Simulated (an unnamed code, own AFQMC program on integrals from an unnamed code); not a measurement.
# BH₄− (singlet): AFQMC on the coupled-cluster ladder, def2-TZVPD, part 2 of 2

unnamed code, Gaussian basis, and an in-house AFQMC program on its integrals; all values are calculated; def2-TZVPD, frozen cores. The steps go on from the part before.

### Step 9. CCSDT(Q) on RHF

The input, in.yaml:

```yaml
crystal:
  periodic: [false, false, false]
  atoms:
    - {symbol: B, position_ang: [0.000015, 0.000007, -0.000001]}
    - {symbol: H, position_ang: [0.694190, 1.012010, 0.220994]}
    - {symbol: H, position_ang: [0.737437, -1.003221, -0.068109]}
    - {symbol: H, position_ang: [-0.609708, 0.141647, -1.078503]}
    - {symbol: H, position_ang: [-0.821935, -0.150432, 0.925619]}
basis:
  gaussian: {orbitals: def2-TZVPD}
total_charge: -1
magnetization: {spin_polarized: false}
correlation: {method: ccsdt_q, electrons: outside_noble_gas}
```

Run with:

```sh
> dft run in.yaml --threads 1 --pin off --events-out ev --progress --plain --max-ram 24576MiB --backend cuda --devices 0, --max-vram 18GiB
```

What it wrote, cut to the lines that bear on the results:

```text
Functional definition: HF
  name "HF"
  cite "Fock, Z. Phys. 61, 126 (1930) doi:10.1007/BF01340294"
  parent pbe
[...]
983 factors; integrals over basis functions are off by at most 1.6e-7 eV
[...]
mean field -734.35530250 eV, -26.9870596029 hartree, gradient 5.0e-7 eV, S^2 0.000000; 0 other end points of the search recorded, 0 dependent functions left out
1 core orbitals not correlated: weight in the atoms' cores, before any rotation towards them, 1.000 or more for the frozen orbitals, at most 0.000 for the correlated occupied ones
reference -734.35530250 eV, -26.9870596029 hartree; 4, 4 occupied and 68, 68 virtual orbitals, 983 factors
second order -4.26944161 eV of doubles, -0.00000000 eV of singles
cycle   1  -4.80320012 eV  change   -5.3e-1 eV  update   6.3e-2
[...]
cycle  12  -5.15839632 eV  change    7.8e-8 eV  update   3.4e-7
perturbative correction -0.00314478 eV, -0.0001155686 hartree
Total energy: -739.51684361 eV, -27.1767427400 hartree
```

Wall time 7.5 s (1 × NVIDIA H100 80GB HBM3 with 1 thread of AMD EPYC 7R13 (Zen 3), shared host); peak host memory 0.77 GiB.

From the report: correlation -5.1615 eV; T1 0.011; largest double amplitude 0.03.

### Step 10. CCSD(T) on RHF

Changes to in.yaml since step 9:

```diff
@@ -9,5 +9,5 @@
 basis:
-  gaussian: {orbitals: def2-TZVPD}
+  gaussian: {orbitals: "def2-TZVPPD.json"}
 total_charge: -1
 magnetization: {spin_polarized: false}
-correlation: {method: ccsdt_q, electrons: outside_noble_gas}
+correlation: {method: ccsd_t, electrons: outside_noble_gas}
```

Same command.

What it wrote, cut to the lines that bear on the results:

```text
Functional definition: HF
  name "HF"
  cite "Fock, Z. Phys. 61, 126 (1930) doi:10.1007/BF01340294"
  parent pbe
[...]
575 factors; integrals over basis functions are off by at most 1.3e-3 eV
[...]
mean field -734.36982203 eV, -26.9875931857 hartree, gradient 5.3e-7 eV, S^2 0.000000; 0 other end points of the search recorded, 0 dependent functions left out
1 core orbitals not correlated: weight in the atoms' cores, before any rotation towards them, 1.000 or more for the frozen orbitals, at most 0.000 for the correlated occupied ones
reference -734.36982203 eV, -26.9875931857 hartree; 4, 4 occupied and 100, 100 virtual orbitals, 575 factors
second order -4.53984795 eV of doubles, -0.00000000 eV of singles
cycle   1  -5.02665170 eV  change   -4.9e-1 eV  update   5.2e-2
[...]
cycle   8  -5.21125875 eV  change   -1.3e-6 eV  update   6.8e-6
perturbative correction -0.15435078 eV, -0.0056722866 hartree
Total energy: -739.73543156 eV, -27.1847756992 hartree
```

Run time: 5.5 s. Hardware: 1 × NVIDIA H100 80GB HBM3 with 1 thread of AMD EPYC 7R13 (Zen 3), shared host; peak host memory 0.77 GiB.

From the report: correlation -5.3656 eV; T1 0.011; largest double amplitude 0.02.

### Step 11. CCSD(T) on RHF

Changes to in.yaml since step 10:

```diff
@@ -9,3 +9,3 @@
 basis:
-  gaussian: {orbitals: "def2-TZVPPD.json"}
+  gaussian: {orbitals: "def2-QZVPPD.json"}
 total_charge: -1
```

Same command.

What it wrote, cut to the lines that bear on the results:

```text
Functional definition: HF
  name "HF"
  cite "Fock, Z. Phys. 61, 126 (1930) doi:10.1007/BF01340294"
  parent pbe
[...]
1103 factors; integrals over basis functions are off by at most 1.1e-3 eV
[...]
mean field -734.42439150 eV, -26.9895985771 hartree, gradient 2.9e-6 eV, S^2 0.000000; 0 other end points of the search recorded, 0 dependent functions left out
1 core orbitals not correlated: weight in the atoms' cores, before any rotation towards them, 1.000 or more for the frozen orbitals, at most 0.000 for the correlated occupied ones
reference -734.42439150 eV, -26.9895985771 hartree; 4, 4 occupied and 190, 190 virtual orbitals, 1103 factors
second order -4.77090992 eV of doubles, -0.00000000 eV of singles
cycle   1  -5.18300686 eV  change   -4.1e-1 eV  update   5.2e-2
[...]
cycle   8  -5.37270515 eV  change   -4.3e-6 eV  update   9.5e-6
perturbative correction -0.16737016 eV, -0.0061507401 hartree
Total energy: -739.96446681 eV, -27.1931925895 hartree
```

Wall time 4.3 s (1 × NVIDIA H100 80GB HBM3 with 1 thread of AMD EPYC 7R13 (Zen 3), shared host); peak host memory 0.77 GiB.

From the report: correlation -5.5401 eV; T1 0.011; largest double amplitude 0.02.

### Step 12. Phaseless AFQMC, CISD trial on RHF

It reads the integrals that the CCSD(T) run on this determinant wrote.

Run with:

```sh
> afqmc ham --method phaseless --trial cisd --walkers 4000 --populations 20 --least-time 60 --time-step 0.005 --steps-per-block 50 --equilibration-blocks 28 --max-blocks 4000 --target-error 0.00017 --factor-cut 1e-05 --seed 9156 --release-times 0.24,0.51,0.99,1.62,2.4 --release-step 0.03 --release-every 3 --taylor-order 6
```

What it wrote:

```text
orbitals 72  electrons 4 4  factors 534 of 535
reference energy -26.98705963 Eh
CCSD correlation -0.18362302 Eh in 8 cycles, weight of the determinant in the CISD state 0.9139
energy of the start -27.170684 Eh
 block  time / (1/Eh)  mean weight  energy / Eh
     1     0.250  0.9998  -27.169397
     2     0.500  0.9997  -27.170772
     3     0.750  0.9999  -27.172465
     4     1.000  0.9998  -27.173594
     5     1.250  0.9998  -27.174276
     6     1.500  0.9999  -27.174985
     7     1.750  0.9999  -27.175504
     8     2.000  0.9999  -27.175959
     9     2.250  1.0001  -27.176161
    10     2.500  0.9997  -27.176634
    11     2.750  0.9998  -27.176700
    12     3.000  0.9999  -27.176743
    13     3.250  0.9999  -27.176544
    14     3.500  1.0000  -27.176562
    15     3.750  0.9996  -27.176521
    16     4.000  1.0000  -27.176712
    17     4.250  1.0000  -27.176631
    18     4.500  0.9999  -27.176668
    19     4.750  0.9997  -27.176743
    20     5.000  0.9999  -27.177206
    21     5.250  0.9999  -27.176734
    22     5.500  0.9999  -27.176648
    23     5.750  1.0000  -27.176585
    24     6.000  1.0003  -27.176970
    25     6.250  1.0001  -27.176618
    26     6.500  1.0000  -27.176653
    27     6.750  0.9999  -27.176287
    28     7.000  0.9997  -27.176642
    29     7.250  0.9999  -27.176269
    30     7.500  0.9999  -27.176157
    31     7.750  0.9999  -27.176131
    32     8.000  1.0000  -27.176378
    33     8.250  0.9999  -27.176677
    34     8.500  0.9998  -27.176928
    35     8.750  1.0000  -27.177143
    36     9.000  0.9998  -27.176883
    37     9.250  1.0000  -27.176822
    38     9.500  0.9998  -27.176778
    39     9.750  0.9999  -27.176488
    40    10.000  1.0001  -27.176681
    41    10.250  1.0001  -27.176941
    42    10.500  1.0000  -27.177109
    43    10.750  1.0002  -27.177016
    44    11.000  1.0001  -27.176857
    45    11.250  1.0000  -27.176932
    46    11.500  0.9999  -27.176713
    47    11.750  0.9998  -27.176777
    48    12.000  1.0000  -27.176299
    49    12.250  1.0001  -27.176407
    50    12.500  1.0001  -27.176280
    51    12.750  1.0000  -27.176521
    52    13.000  0.9999  -27.176577
    53    13.250  1.0001  -27.176931
    54    13.500  0.9999  -27.176891
    55    13.750  1.0000  -27.176935
    56    14.000  1.0002  -27.176066
    57    14.250  1.0002  -27.176256
    58    14.500  1.0000  -27.176095
    59    14.750  1.0003  -27.176204
    60    15.000  0.9999  -27.176093
    61    15.250  0.9997  -27.176235
    62    15.500  1.0000  -27.176362
    63    15.750  1.0000  -27.176493
    64    16.000  1.0000  -27.176602
    65    16.250  0.9999  -27.176577
    66    16.500  1.0002  -27.176602
    67    16.750  1.0000  -27.176791
    68    17.000  0.9999  -27.177018
    69    17.250  0.9999  -27.176826
    70    17.500  1.0001  -27.176997
    71    17.750  1.0001  -27.176934
    72    18.000  1.0000  -27.176759
    73    18.250  1.0000  -27.176948
    74    18.500  1.0002  -27.177050
    75    18.750  1.0000  -27.176500
    76    19.000  1.0001  -27.176589
    77    19.250  0.9997  -27.176685
    78    19.500  1.0002  -27.176518
error from the spread of 20 populations
released: time / (1/Eh)  energy / Eh  error  mean overlap
  0.24  -27.176733  0.000079  0.9988
  0.51  -27.176768  0.000072  0.9980
  0.99  -27.176825  0.000063  0.9940
  1.62  -27.176735  0.000068  0.9891
  2.40  -27.176794  0.000080  0.9853
energy -27.176634 +/- 0.000081 Eh
```

Energy -739.5139 ± 0.0022 eV. Caveats: constraint bias not in the error.

### Step 13. UHF

Changes to in.yaml since step 11:

```diff
@@ -9,5 +9,6 @@
 basis:
-  gaussian: {orbitals: "def2-QZVPPD.json"}
+  gaussian: {orbitals: def2-TZVPD}
 total_charge: -1
-magnetization: {spin_polarized: false}
-correlation: {method: ccsd_t, electrons: outside_noble_gas}
+magnetization: {spin_polarized: true, initial_magnetization: 0}
+hamiltonian: {xc: hf}
+output: {orbitals: {seedname: orbitals}}
```

Run with:

```sh
> dft run in.yaml --threads 1 --pin off --events-out ev --progress --plain --max-ram 24576MiB --backend cuda --devices 0, --max-vram 18GiB
```

What it wrote:

```text
Functional definition: HF
  name "HF"
  cite "Fock, Z. Phys. 61, 126 (1930) doi:10.1007/BF01340294"
  parent pbe
  exchange = exact_x
  correlation = 0
441 factors; their error is unknown
mean field evaluation 1: about -733.7779 eV, gradient 7.8e0 eV
mean field evaluation 2: about -734.3020 eV, gradient 2.1e0 eV
mean field evaluation 4: about -734.3487 eV, gradient 7.5e-2 eV
mean field evaluation 8: about -734.3553 eV, gradient 1.0e-5 eV
mean field -734.35529437 eV, -26.9870593043 hartree, gradient 1.0e-5 eV, S^2 0.000000; 0 other end points of the search recorded, 0 dependent functions left out
reference -734.35529437 eV, -26.9870593043 hartree; 5, 5 occupied and 68, 68 virtual orbitals, 441 factors
Total energy: -734.35529437 eV, -26.9870593043 hartree
```

Wall time 6.5 s (1 × NVIDIA H100 80GB HBM3 with 1 thread of AMD EPYC 7R13 (Zen 3), shared host); peak host memory 1.6 GiB.

From the report: ⟨S²⟩ of the determinant 0.000 (pure singlet: 0.00).

### Step 14. AFQMC on the ladder

On the RHF determinant, counted from CCSDT(Q) (a yardstick, not exact):

| level | energy (eV) | from CCSDT(Q) (meV) | statistical error (meV) |
| --- | --- | --- | --- |
| HF | -734.3553 | +5161.5 |  |
| MP2 | -738.6247 | +892.1 |  |
| CCSD | -739.3519 | +164.9 |  |
| CCSD(T) | -739.4961 | +20.7 |  |
| CCSDT(Q) | -739.5168 | 0.0 |  |
| Phaseless AFQMC, CISD trial, step 0.005, 4000 walkers | -739.5139 | +2.9 | 2.2 |

The functionals' totals stand on their own zeros and serve differences with other points: PBE -740.280 eV; r2SCAN -741.166 eV; PBE0 -740.590 eV; B3LYP -742.259 eV; wB97M-V -740.865 eV; B2PLYP -740.738 eV.

### Step 15. Outcome

This closing draws on all 2 parts.

| quantity | value |
| --- | --- |
| CCSD(T) on RHF from CCSDT(Q) | +20.7 meV |
| Phaseless AFQMC, CISD trial on RHF from CCSDT(Q) | +2.9 ± 2.2 meV |

What this shows: On RHF the phaseless walk with the CISD trial lies +2.9 meV from CCSDT(Q), within three error bars. Error bars are statistical and leave out the constraint, the time step and what remains of the start.
